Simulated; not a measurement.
# B₂H (doublet): one geometry, many settings at a displaced geometry (v2)

Aim: run B₂H (doublet) at one geometry under a spread of methods and options, and see what each costs and gives.

The runs use an electronic-structure code, Gaussian basis; the settings change from run to run.

17 further runs of the same task are left out: 1 for a mislabelled method, 5 that didn't finish, 11 set aside as unsound or not needed.

### 1 The geometry

The geometry is a PBE0/def2-TZVP stationary point (not a proven minimum) with its atoms shifted at random (size 0.100 Å).

3 atoms, charge 0, spin multiplicity 2.

Atoms are counted from 1 here; the program's logs count them from 0.

Bond lengths: B1–B2 1.520 Å, B1–H3 1.184 Å. Angles: B2–B1–H3 169.5°.

### 2 BCCD on UHF/6-31G

File in.yaml:

```yaml
crystal:
  periodic: [false, false, false]
  atoms:
    - {symbol: B, position_ang: [0.084376, 0.005225, 0.110087]}
    - {symbol: B, position_ang: [-0.080498, 0.013599, -1.401031]}
    - {symbol: H, position_ang: [-0.003878, -0.018825, 1.290944]}
basis:
  gaussian: {orbitals: 6-31G}
magnetization: {spin_polarized: true, initial_magnetization: 1}
correlation: {method: bccd, electrons: valence}
scf: {omitted_lower_state_checks: [cluster_reference]}
output: {forces: true}
```

The run is started by

```
> dft run in.yaml --threads 1 --pin off --events-out ev --progress --plain --max-ram 2393MiB
```

The log of the run, shortened:

```text
Functional definition: HF
  name "HF"
  cite "Fock, Z. Phys. 61, 126 (1930) doi:10.1007/BF01340294"
  parent pbe
[...]
284 factors; integrals over basis functions are off by at most 2.3e-4 eV
[...]
mean field -1353.57039046 eV, -49.7427943664 hartree, gradient 2.8e-6 eV, S^2 1.750394; 23 other end points of the search recorded, 0 dependent functions left out
2 core orbitals not correlated: weight in the atoms' cores, before any rotation towards them, 1.000 or more for the frozen orbitals, at most 0.000 for the correlated occupied ones
reference -1353.57039046 eV, -49.7427943664 hartree; 4, 3 occupied and 14, 15 virtual orbitals, 284 factors
second order -1.71160061 eV of doubles, -0.00000000 eV of singles
cycle   1  -2.12063547 eV  change   -4.1e-1 eV  update   6.7e-2
[...]
cycle  12  -2.73505377 eV  change    1.7e-8 eV  update   7.4e-9
WARN: the results are in doubt because among natural orbitals full CI differs from the method by +0.878 eV
[...]
Total energy: -1356.30544423 eV, -49.8433057386 hartree
Atom 0 at     0.084376     0.005225     0.110087 Å, force    -0.237120    -0.030043     0.761645 eV/Å
Atom 1 at    -0.080498     0.013599    -1.401031 Å, force     0.053775     0.017068    -0.887856 eV/Å
Atom 2 at    -0.003878    -0.018825     1.290944 Å, force     0.183345     0.012975     0.126211 eV/Å
Dipole moment:     0.015098    -0.000164     0.096313 e Å
In doubt: among natural orbitals full CI differs from the method by +0.878 eV
Checks for a lower state left out: cluster_reference
```

It took 1.3 s on 1 thread of Arm Neoverse V2, shared host.

From the report: ⟨S²⟩ of the determinant 1.750 (pure doublet: 0.75); correlation -2.7351 eV; largest double amplitude 0.43. The determinant is far from a pure spin state, so its energy mixes those of several spin states (harmless only where they are near-degenerate, as at dissociation). The program marks this result as in doubt; its last lines say why.

### 3 CCSD(T) on UHF/6-31G

Changes to in.yaml since step 2:

```diff
@@ -9,4 +9,4 @@
 magnetization: {spin_polarized: true, initial_magnetization: 1}
-correlation: {method: bccd, electrons: valence}
-scf: {omitted_lower_state_checks: [cluster_reference]}
-output: {forces: true}
+hamiltonian: {pseudopotentials: {relativity: scalar}}
+correlation: {method: ccsd_t, electrons: outside_noble_gas}
+scf: {lower_state_search: off}
```

The command is unchanged.

The log of the run, shortened:

```text
Functional definition: HF
  name "HF"
  cite "Fock, Z. Phys. 61, 126 (1930) doi:10.1007/BF01340294"
  parent pbe
[...]
284 factors; integrals over basis functions are off by at most 2.3e-4 eV
[...]
mean field -1353.92254336 eV, -49.7557357467 hartree, gradient 2.4e-6 eV, S^2 1.750379; 0 other end points of the search recorded, 0 dependent functions left out
[...]
second order -1.71198649 eV of doubles, -0.00000000 eV of singles
cycle   1  -2.10598949 eV  change   -3.9e-1 eV  update   6.7e-2
[...]
cycle  21  -2.72455658 eV  change   -3.2e-6 eV  update   8.2e-6
perturbative correction -0.33372635 eV, -0.0122642172 hartree
Total energy: -1356.98082629 eV, -49.8681255717 hartree
Relativity: scalar
Checks for a lower state left out: stability, starts, cluster_reference, orbital_swaps, neighbouring_geometries, increment
```

Run time: 0.27 s. Hardware: 1 thread of Arm Neoverse V2, shared host.

From the report: ⟨S²⟩ of the determinant 1.750 (pure doublet: 0.75); correlation -3.0583 eV; T1 0.049; largest double amplitude 0.45. The determinant is far from a pure spin state, so its energy mixes those of several spin states (harmless only where they are near-degenerate, as at dissociation).

### 4 CISDT/6-31G

File in.yaml:

```yaml
crystal:
  periodic: [false, false, false]
  atoms:
    - {symbol: B, position_ang: [0.084376, 0.005225, 0.110087]}
    - {symbol: B, position_ang: [-0.080498, 0.013599, -1.401031]}
    - {symbol: H, position_ang: [-0.003878, -0.018825, 1.290944]}
basis:
  gaussian: {orbitals: 6-31G}
magnetization: {spin_polarized: false, initial_magnetization: 1}
correlation: {active_space: {ras: {orbitals: [3, 1, 14], electrons: 7, max_holes: 3, max_particles: 3}, fixed_orbitals: true}}
scf: {lower_state_search: off}
```

Same command.

The log of the run, shortened:

```text
Functional definition: HF
  name "HF"
  cite "Fock, Z. Phys. 61, 126 (1930) doi:10.1007/BF01340294"
  parent pbe
[...]
284 factors; integrals over basis functions are off by at most 2.3e-4 eV
[...]
mean field -1352.11098965 eV, -49.6891623757 hartree, gradient 2.0e-6 eV, S^2 0.750000; 0 other end points of the search recorded, 0 dependent functions left out
reference -1352.11098965 eV, -49.6891623757 hartree; 6, 5 occupied and 14, 15 virtual orbitals, 284 factors
state -1355.48664194 eV, -49.8132153096 hartree
Total energy: -1355.48664194 eV, -49.8132153096 hartree
Checks for a lower state left out: stability, starts, cluster_reference, orbital_swaps, neighbouring_geometries, increment
```

Run time: 0.87 s. Hardware: 1 thread of Arm Neoverse V2, shared host.

From the report: 33,546 determinants.

### 5 MRCISD+Q(relaxed)(1,3)/6-31G

Changes to in.yaml since step 4:

```diff
@@ -9,3 +9,2 @@
 magnetization: {spin_polarized: false, initial_magnetization: 1}
-correlation: {active_space: {ras: {orbitals: [3, 1, 14], electrons: 7, max_holes: 3, max_particles: 3}, fixed_orbitals: true}}
-scf: {lower_state_search: off}
+correlation: {method: fic_mrcisd_q_relaxed, electrons: valence, active_space: {window: {electrons: 1, orbitals: 3}}}
```

Launched as before.

The log of the run, shortened:

```text
Functional definition: HF
  name "HF"
  cite "Fock, Z. Phys. 61, 126 (1930) doi:10.1007/BF01340294"
  parent pbe
[...]
284 factors; integrals over basis functions are off by at most 2.3e-4 eV
[...]
mean field -1352.55852138 eV, -49.7056088634 hartree, gradient 3.1e-6 eV, S^2 0.750000; 16 other end points of the search recorded, 0 dependent functions left out
reference -1352.55852138 eV, -49.7056088634 hartree; 6, 5 occupied and 14, 15 virtual orbitals, 284 factors
state -1352.55852138 eV, -49.7056088634 hartree
[...]
contracted CI cycle  16: correlation -2.69844593 eV, -0.0991660590 hartree, residual 6.58e-4 eV
contracted CI cycle  17: correlation -2.69844595 eV, -0.0991660596 hartree, residual 3.14e-4 eV
state -1352.11098965 eV, -49.6891623757 hartree; corrected -1355.37552742 eV, -49.8091319261 hartree
state -1352.55852138 eV, -49.7056088634 hartree; corrected -1355.58321187 eV, -49.8167641890 hartree
WARN: 2 active orbitals are nearly empty or full. The corrections depend on them more than the energy does, and are more stable in an active space without them
Total energy: -1355.58321187 eV, -49.8167641890 hartree
```

Wall time 0.96 s (1 thread of Arm Neoverse V2, shared host).

From the report: 2 determinants; active occupations 1.00, 0.00, 0.00. 

### 6 NEVPT4(SD)(3,5)/6-31G

Changes to in.yaml since step 5:

```diff
@@ -9,2 +9,2 @@
 magnetization: {spin_polarized: false, initial_magnetization: 1}
-correlation: {method: fic_mrcisd_q_relaxed, electrons: valence, active_space: {window: {electrons: 1, orbitals: 3}}}
+correlation: {method: fic_nevpt4_sd, electrons: outside_noble_gas, active_space: {window: {electrons: 3, orbitals: 5}}}
```

The command is unchanged.

The log of the run, shortened:

```text
Functional definition: HF
  name "HF"
  cite "Fock, Z. Phys. 61, 126 (1930) doi:10.1007/BF01340294"
  parent pbe
[...]
284 factors; integrals over basis functions are off by at most 2.3e-4 eV
[...]
mean field -1352.55852138 eV, -49.7056088634 hartree, gradient 3.1e-6 eV, S^2 0.750000; 16 other end points of the search recorded, 0 dependent functions left out
reference -1352.55852138 eV, -49.7056088634 hartree; 6, 5 occupied and 14, 15 virtual orbitals, 284 factors
state -1353.65561666 eV, -49.7459263715 hartree
state -1353.65561666 eV, -49.7459263715 hartree; corrected -1355.58705775 eV, -49.8169055224 hartree
state -1353.56776476 eV, -49.7426978739 hartree
state -1353.56776476 eV, -49.7426978739 hartree; corrected -1355.52054972 eV, -49.8144613976 hartree
state -1353.65561666 eV, -49.7459263715 hartree; corrected -1355.58705775 eV, -49.8169055224 hartree
[...]
Total energy: -1355.58705775 eV, -49.8169055224 hartree
```

It took 1.1 s on 1 thread of Arm Neoverse V2, shared host.

From the report: 26 determinants; active occupations 1.04, 0.95, 0.90, 0.05, 0.05.

### 7 MRCISD+Q(3,5)/6-31G

Changes to in.yaml since step 6:

```diff
@@ -9,2 +9,2 @@
 magnetization: {spin_polarized: false, initial_magnetization: 1}
-correlation: {method: fic_nevpt4_sd, electrons: outside_noble_gas, active_space: {window: {electrons: 3, orbitals: 5}}}
+correlation: {method: fic_mrcisd_q, electrons: all, active_space: {window: {electrons: 3, orbitals: 5}}}
```

Same command.

The log of the run, shortened:

```text
Functional definition: HF
  name "HF"
  cite "Fock, Z. Phys. 61, 126 (1930) doi:10.1007/BF01340294"
  parent pbe
[...]
284 factors; integrals over basis functions are off by at most 2.3e-4 eV
[...]
mean field -1352.55852138 eV, -49.7056088634 hartree, gradient 3.1e-6 eV, S^2 0.750000; 16 other end points of the search recorded, 0 dependent functions left out
[...]
contracted CI cycle   8: correlation -1.99680935 eV, -0.0733813900 hartree, residual 5.01e-3 eV
contracted CI cycle   9: correlation -1.99680987 eV, -0.0733814093 hartree, residual 1.53e-3 eV
state -1353.56776476 eV, -49.7426978739 hartree; corrected -1355.67181721 eV, -49.8200203750 hartree
state -1353.65561666 eV, -49.7459263715 hartree; corrected -1355.71365172 eV, -49.8215577652 hartree
[...]
Total energy: -1355.71365172 eV, -49.8215577652 hartree
```

Run time: 1.3 s. Hardware: 1 thread of Arm Neoverse V2, shared host.

From the report: 26 determinants; active occupations 1.04, 0.95, 0.90, 0.05, 0.05.

(Continued in part 2 of 3.)
